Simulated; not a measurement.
Thermal barriers: the amorphous limit

A short materials screen. When phonons scatter at every half wavelength, the thermal conductivity falls to a floor that sound speeds and atom density alone fix.

The yardstick is α-quartz SiO2. High-temperature limit of the Cahill–Pohl model. A layer 10 nm thick carries 3 GW/m².

Data:

Computed with a plane-wave PAW program. v_l, v_t, Young's modulus: r²SCAN, elastic tensor, Hill average; volume per atom: r²SCAN, relaxed cell; gap: r²SCAN.

Model: κ_min = k_B n^(2/3)(v_l + 2v_t)/2.48 = 0.5567 (v_l + 2v_t)/V^(2/3); drop = flux × thickness/κ_min; relative value = κ_min/κ_min,ref.

| crystal | v_l (km/s) | v_t (km/s) | V (Å³/atom) | Young's modulus (GPa) | E_g (eV) | measured κ near 300 K (W/(m·K)) | κ_min (W/(m·K)) | temperature drop (K) | κ_min (relative) |
|---|---|---|---|---|---|---|---|---|---|
| 2H-SiC | 12.41 | 7.90 | 10.34 | 466 | 2.65 | – | 3.309 | 9.1 | 2.26 |
| GaN (wurtzite) | 7.56 | 4.32 | 11.37 | 287 | 2.35 | 210 | 1.784 | 17 | 1.22 |
| ZnSe (zinc blende) | 4.47 | 2.39 | 22.73 | 78.3 | 1.87 | 19 | 0.642 | 47 | 0.44 |
| SrTe (rock salt) | 3.70 | 2.18 | 37.69 | 55.5 | 2.17 | – | 0.399 | 75 | 0.27 |
| CdS (wurtzite) | 4.19 | 1.89 | 25.40 | 46.3 | 1.63 | 16 | 0.513 | 58 | 0.35 |
| Li2S (anti-fluorite) | 7.34 | 4.61 | 15.35 | 82.8 | 3.87 | – | 1.493 | 20 | 1.02 |
| α-quartz SiO2, reference | 6.07 | 4.09 | 12.62 | 95.7 | 6.60 | – | 1.464 | 20 | 1.00 |
| AlN (wurtzite) | 10.89 | 6.37 | 10.40 | 329 | 4.88 | – | 2.761 | 11 | 1.89 |
| ZnS (wurtzite) | 5.51 | 2.92 | 19.59 | 91.9 | 2.78 | – | 0.869 | 35 | 0.59 |

Runs started from generated or typed cells of the structure named: 2H-SiC; GaN; ZnSe; CdS; AlN; ZnS. Spin–orbit coupling is left out unless named; in separate runs it moves the gap by ZnSe −0.12 eV (r²SCAN), SrTe −0.27 eV (r²SCAN); it moves the gap of GaN, CdS by under 0.05 eV.

Worked example:

Arithmetic for ZnS:

1. κ_min = 0.5567 × (5.51 + 2 × 2.92)/19.59^(2/3) = 0.869 W/(m·K)
2. temperature drop: 3 GW/m² × 10 nm/0.869 = 35 K
3. relative κ_min: 0.869/1.464 = 0.59

The steps for α-quartz SiO2:

- κ_min = 0.5567 × (6.07 + 2 × 4.09)/12.62^(2/3) = 1.464 W/(m·K)
- temperature drop: 3 GW/m² × 10 nm/1.464 = 20 K

Result:

Ranking by relative κ_min, lowest first: SrTe (0.27 ± 0.0061), CdS (0.35 ± 0.0078), ZnSe (0.44 ± 0.0098), ZnS (0.59 ± 0.013), α-quartz SiO2 (1.00 ± 0.022) ≈ Li2S (1.02 ± 0.023), GaN (1.22 ± 0.027), AlN (1.89 ± 0.042), 2H-SiC (2.26 ± 0.051). The ± follows from allowances picked for this note (v_l 3 %, v_t 3 %, volume per atom 1 %), carried to first order and added in quadrature, each row's own inputs moving alone; ≈ joins neighbours closer than their two ± added in quadrature. On this figure 4 of 8 candidates do clearly better than the reference.

κ_min rises with Young's modulus in these rows (rank correlation 0.93 over 9 rows). The usual reason: stiff bonds mean fast sound. κ_min falls with volume per atom in these rows (rank correlation −0.98 over 9 rows). The usual reason: large atoms bring long, soft bonds and fewer oscillators per volume.

Caveats:

κ_min estimates the floor for disordered forms near or above the Debye temperature; it is no prediction for the crystal, which as a rule conducts more, and far more where bonds are stiff. Only crystals with gaps over 1.2 eV at this level were drawn, so that electrons carry little heat when undoped. Where several phases of a formula are at hand, those over 0.1 eV/atom above the lowest were not drawn (by r²SCAN where it compared them, else by the largest value; a layered or molecular lowest phase counts only with a dispersion term); other phases could lie lower still. Crystals of Pb, Bi, Tl or Hg, those whose gap spin–orbit coupling moves by over 0.3 eV, and those of Te, I or Sb with no such test at hand were not drawn. The rows are a sample and no shortlist: familiar crystals first, some related and some not, whatever their agreement with measurement; tables with many equal figures were not kept. Limits of the draw: no hydrogen; for moduli and speeds, an anisotropy index under 2.5, no layered crystals; no unfamiliar magnets, and cubic perovskites only if shown or known to be stable. As a rule kept out of such tables: 4f compounds, open-shell compounds run without a Hubbard term, cells found unstable in the tests at hand, cells close to a higher symmetry, and runs set to a pressure or over 12 % in volume from the crystal's fullest run. A dash marks a value that is not given here.

A measured value of the kinds listed is shown where the reference table holds a checked lead value of that kind for the structure, not marked there as doubtful, approximate or recalled, whatever its agreement with ours; values from the Materials Project, the COD, web pages and sources after 2024 are not used, and direct gaps only where our runs find the gap direct. Measured values: GaN κ near 300 K (lattice; room temperature; 300 K), ZnSe κ near 300 K (lattice; room temperature; 300 K), CdS κ near 300 K (lattice; room temperature; 300 K), as given in Toher et al. 2017, arXiv:1611.05714. Differences from them hold thermal and zero-point effects unless the basis says static lattice.
